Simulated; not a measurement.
## Computed properties of Nb

Nb:
```yaml
crystal:
  lattice:
    - [-1.63335, 1.63335, 1.63335]
    - [1.63335, -1.63335, 1.63335]
    - [1.63335, 1.63335, -1.63335]
  atoms:
    - { symbol: Nb, position: [0.00000, 0.00000, 0.00000] }
```

Space group Im-3m (No. 229), bcc (W type); conventional cell a = 3.267 Å, b = 3.267 Å, c = 3.267 Å, α = 90.00°, β = 90.00°, γ = 90.00°.

Method: PBE+D3(BJ) in a plane-wave PAW code. Structure relaxed to zero pressure with the same functional. Other levels are named where they apply.

Cell and energy:

```yaml
volume_per_atom: 17.43 Å³
density: 8.85 g/cm³
```

Electronic structure:

```yaml
electronic_character: metallic (no gap)
Density of states at the Fermi level: 1.4 states/eV per atom (mean over ±0.08 eV)
```

Mechanics:

```yaml
Bulk modulus (Birch–Murnaghan fit): 179 GPa
Pressure derivative B′: 3.5
Elastic constants (relaxed ions, GPa): C11 = 263, C12 = 140, C44 = 18.0
mechanical_stability: stable (all eigenvalues of C positive)
hill_bulk_and_shear_moduli: 181 and 30.3 GPa
Young's modulus: 86.1 GPa
Poisson's ratio: 0.42
debye_temperature_from_the_elastic_constants: 241 K
```

Measured values beside these (the calculation is for a static lattice, so differences also hold thermal and zero-point effects unless the basis says static lattice):

| quantity | measured | PBE+D3(BJ) | basis and source |
|---|---|---|---|
| a (Å) | 3.294 | 3.267 | static lattice; 0 K; static lattice: zero-point anharmonic expansion removed; as given in Daniel Mejia-Rodriguez, S. B. Trickey, Physical review. B. (2018), arXiv:1807.09216 |
| B₀ (GPa) | 173 | 179 | static lattice; 0 K; 0 K value with the zero-point phonon effect removed; as given in Daniel Mejia-Rodriguez, S. B. Trickey, Physical review. B. (2018), arXiv:1807.09216 |
| C11 (GPa) | 253 | 263 | 0 K or low temperature; 4 K; as given in Rui Wang, Xiaoxiao Ma, Linfeng Zhang et al., Physical Review Materials (2022), arXiv:2209.12322 |
| C12 (GPa) | 133 | 140 | 0 K or low temperature; 4 K; as given in Rui Wang, Xiaoxiao Ma, Linfeng Zhang et al., Physical Review Materials (2022), arXiv:2209.12322 |
| C44 (GPa) | 30.8 | 18.0 | 0 K or low temperature; 4 K; as given in Rui Wang, Xiaoxiao Ma, Linfeng Zhang et al., Physical Review Materials (2022), arXiv:2209.12322 |

The cell was relaxed with PBE+D3(BJ) under the symmetry of its start. No spin polarisation was allowed. The pairwise dispersion correction was not fitted to metals. As this level gives no gap, shear constants depend on the k-mesh and smearing (Fermi–Dirac, 0.1 eV here). Spin–orbit coupling is left out wherever it is not named.

Potentials: the later of the program's two PAW sets.
